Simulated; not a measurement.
Relaxing phosphorus (black phosphorus)

Method: DFT, revPBE, plane waves (420 eV) with PAW, scalar-relativistic. (PAW data from PBE, frozen cores regenerated.)

k-point mesh 6×6×4, Fermi-Dirac smearing 0.05 eV, no spin polarisation. Cell and atoms relax.

Starting structure:

```yaml
crystal:
  lattice:
    - [1.655, -5.25, 0.0]
    - [1.655, 5.25, 0.0]
    - [0.0, 0.0, 4.38]
  atoms:
    - { symbol: P, position: [0.098, 0.902, 0.91] }
    - { symbol: P, position: [0.598, 0.402, 0.59] }
    - { symbol: P, position: [0.902, 0.098, 0.09] }
    - { symbol: P, position: [0.402, 0.598, 0.41] }
hamiltonian:
  xc: revpbe
  pseudopotentials:
    kind: paw
    paw:
      P: "pseudopotentials/P.paw"
basis:
  ecutwfc: 420
  fft_grid_basis: typed
kpoints:
  mp_grid: { grid: [6, 6, 4], shift: [0, 0, 0] }
magnetization:
  spin_polarized: false
scf:
  occupations: { method: fermi_dirac, width: 0.05 }
relax:
  max_steps: 60
  f_tol: 0.01
  cell: {}
```

Task: The pressure at the start is 7.7 GPa. By how much does the volume change?

Result: From 19.03 to 29.80 Å³ per atom, 56.6 %. The final cell has a = 3.324 Å, b = 15.209 Å, c = 4.715 Å.

Task: How much energy does the relaxation gain?

Result: 77.0 meV per atom.

This functional, with no dispersion term, lets the cell expand far past the measured one.

The revPBE relaxation behind this (4 atoms in its input) took 95 s of wall time on 2 threads (processor not recorded). The program was a development build.
